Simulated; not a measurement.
# AlSO+ (singlet): inputs that go wrong

2 inputs are run for AlSO+ (singlet) as typed; the log has to tell whether the result can be used and what must change.

Program: an electronic-structure code, Gaussian basis. Level of theory: the settings change from run to run. These are calculated values, not measurements.

25 further runs of the same task are left out: 12 for a known fault of the program, 4 that didn't finish, 9 set aside as unsound or not needed. Runs told in other sessions of the task aren't counted.

## Step 1: The system

The geometry is a PBE0/def2-TZVP stationary point (not a proven minimum) of the parent state, kept for this charge and spin.

3 atoms, charge 1, spin multiplicity 1.

Atoms are counted from 1 here; the program's logs count them from 0.

Bond lengths: Al1–O2 1.721 Å, O2–S3 1.597 Å. Angles: Al1–O2–S3 180.0°.

## Step 2: Try 1

Contents of in.yaml:

```yaml
crystal:
  periodic: [false, false, false]
  atoms:
    - {symbol: Al, position_ang: [0.000000, 0.000000, 1.679600]}
    - {symbol: O, position_ang: [0.000000, 0.000000, -0.041100]}
    - {symbol: S, position_ang: [0.000000, 0.000000, -1.638500]}
basis:
  gaussian: {orbitals: cc-pVDZ}
total_charge: 1
correlation: {method: fic_mrcisd_q, electrons: all, active_space: {window: {electrons: 2, orbitals: 2}, states: [{multiplicity: 1, irrep: Sigma, weights: [1]}]}}
scf: {omitted_lower_state_checks: [cluster_reference]}
```

The run is started by

```
$ dft run in.yaml --threads 1 --pin off --events-out ev --progress --plain --max-ram 2393MiB
```

The log of the run:

```text
Functional definition: HF
  name "HF"
  cite "Fock, Z. Phys. 61, 126 (1930) doi:10.1007/BF01340294"
  parent pbe
  exchange = exact_x
  correlation = 0
these checks for a lower state are left out or cut short: cluster_reference
911 factors; integrals over basis functions are off by at most 1.4e-7 eV
mean field evaluation 1: about -19409.6393 eV, gradient 6.3e1 eV
mean field evaluation 2: about -19409.9567 eV, gradient 6.3e1 eV
mean field evaluation 4: about -19418.0414 eV, gradient 2.5e1 eV
mean field evaluation 8: about -19427.1213 eV, gradient 1.2e1 eV
mean field evaluation 16: about -19427.7952 eV, gradient 1.2e-2 eV
mean field evaluation 32: about -19421.3791 eV, gradient 4.4e-2 eV
mean field evaluation 64: about -19421.1668 eV, gradient 5.9e1 eV
mean field evaluation 96: about -19348.5649 eV, gradient 1.4e2 eV
mean field -19427.79520612 eV, -713.9583051923 hartree, gradient 6.1e-6 eV, S^2 0.000000; 5 other end points of the search recorded, 0 dependent functions left out; unrestricted orbitals would lower it
reference -19427.79520612 eV, -713.9583051923 hartree; 18, 18 occupied and 32, 32 virtual orbitals, 911 factors
Error: the irrep Sigma is not accepted for these orbitals, which take A1, B1, B2, A2, or 1 to 4
```

Run time: 1.3 s. Hardware: 1 thread of INTEL XEON PLATINUM 8581C at 2.10GHz, shared host.

**Diagnosis.** The run stopped with an error. The symmetry label isn't among those of the (sub)group in which the program labels its orbitals. Cure: name an irrep that the log lists.

## Step 3: Try 2

Contents of in.yaml:

```yaml
crystal:
  periodic: [false, false, false]
  atoms:
    - {symbol: Al, position_ang: [0.000000, 0.000000, 1.679600]}
    - {symbol: O, position_ang: [0.000000, 0.000000, -0.041100]}
    - {symbol: S, position_ang: [0.000000, 0.000000, -1.638500]}
basis:
  gaussian: {orbitals: cc-pVDZ}
total_charge: 1
correlation: {method: fic_mrcisd_q, electrons: outside_noble_gas, active_space: {window: {electrons: 2, orbitals: 2}, states: [{multiplicity: 1, irrep: E1u, weights: [1]}]}}
scf: {lower_state_search: light}
```

Launched as before.

The log of the run:

```text
Functional definition: HF
  name "HF"
  cite "Fock, Z. Phys. 61, 126 (1930) doi:10.1007/BF01340294"
  parent pbe
  exchange = exact_x
  correlation = 0
911 factors; integrals over basis functions are off by at most 1.4e-7 eV
mean field evaluation 1: about -19409.6393 eV, gradient 6.3e1 eV
mean field evaluation 2: about -19409.9567 eV, gradient 6.3e1 eV
mean field evaluation 4: about -19418.0414 eV, gradient 2.5e1 eV
mean field evaluation 8: about -19427.1213 eV, gradient 1.2e1 eV
mean field evaluation 16: about -19427.7952 eV, gradient 1.2e-2 eV
mean field evaluation 32: about -19421.3791 eV, gradient 4.4e-2 eV
mean field evaluation 64: about -19421.1668 eV, gradient 5.9e1 eV
mean field evaluation 96: about -19348.5649 eV, gradient 1.4e2 eV
mean field -19427.79520612 eV, -713.9583051923 hartree, gradient 6.1e-6 eV, S^2 0.000000; 5 other end points of the search recorded, 0 dependent functions left out; unrestricted orbitals would lower it
reference -19427.79520612 eV, -713.9583051923 hartree; 18, 18 occupied and 32, 32 virtual orbitals, 911 factors
Error: the irrep E1u is not accepted for these orbitals, which take A1, B1, B2, A2, or 1 to 4
```

Run time: 1.3 s. Hardware: 1 thread of INTEL XEON PLATINUM 8581C at 2.10GHz, shared host.

What is wrong: The run stopped with an error. The symmetry label isn't among those of the (sub)group in which the program labels its orbitals. To mend it, name an irrep that the log lists.

## Step 4: How the runs ended

| try | level | ended | cause | time |
| --- | --- | --- | --- | --- |
| 1 | MRCISD+Q(2,2)/cc-pVDZ | stopped by an error | the symmetry label isn't among those of the (sub)group in which the program labels its orbitals | 1.3 s |
| 2 | MRCISD+Q(2,2)/cc-pVDZ | stopped by an error | the symmetry label isn't among those of the (sub)group in which the program labels its orbitals | 1.3 s |

2 stopped by an error.

Hardware used for the timed runs behind this: one thread of Intel Xeon Platinum 8581C. The machines were shared with other jobs. The program was a development build.
